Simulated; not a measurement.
With PBE (plane waves, PAW), HfS$_{2}$ in the CdI2 type structure (P-3m1) relaxes to a = 3.652 Å, c = 6.863 Å. Hf has 6 nearest neighbours from 2.56 Å (octahedral); S has 3 nearest neighbours from 2.56 Å (trigonal pyramidal). Against the elements it lies at -152 kJ/mol of atoms, with no fitted shifts.

It is gapped at this level: 1.25 eV (indirect). The valence maximum lies at Γ and the conduction minimum at L (3 equivalent valleys). The electron mass is 0.24, 1.9, 4.0 mₑ (principal values).

Measured, for comparison: gap (eV) 1.80 [fundamental, indirect; temperature not stated; as given in Miłosz Rybak, Tomasz Woźniak, Magdalena Birowska et al., Nanomaterials (2022), arXiv:2210.12074] against 1.25 (no spin–orbit coupling); a (Å) 3.635 [temperature not stated; as given in Torbjörn Björkman, The Journal of Chemical Physics (2014), arXiv:1406.2436] against 3.652; c (Å) 5.830 [temperature not stated; as given in Torbjörn Björkman, The Journal of Chemical Physics (2014), arXiv:1406.2436] against 6.863 (so far off that another phase or state, or a fault of the measured value, is possible). The calculation is for a static lattice.

Symmetry was held in the PBE relaxation. The run is not spin-polarised. The volume lies over 15 % above that of the usual cell of this phase: another minimum, or an error of the functional. A crystal of weakly bound layers computed without a dispersion correction: the cell and the soft elastic constants depend strongly on that. The references are the lowest solids computed at this level, not always the standard phases. Spin–orbit coupling is left out wherever it is not named.

Potentials: the later of the program's two PAW sets.
